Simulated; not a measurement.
Q: Ta (bcc (W type), Im-3m) is relaxed with PBE in a plane-wave PAW code. What lattice parameters of the conventional cell result?

A: a = 3.319 Å.

Measured, for comparison: a (Å) 3.299 [static lattice; 0 K; as given in Daniel Mejia-Rodriguez, S. B. Trickey, Physical review. B. (2018), arXiv:1807.09216] against 3.319. The calculation is for a static lattice.

The cell was relaxed with PBE under the symmetry of its start. The run is not spin-polarised. Spin–orbit coupling is left out wherever it is not named.

Potentials: the later of the program's two PAW sets.
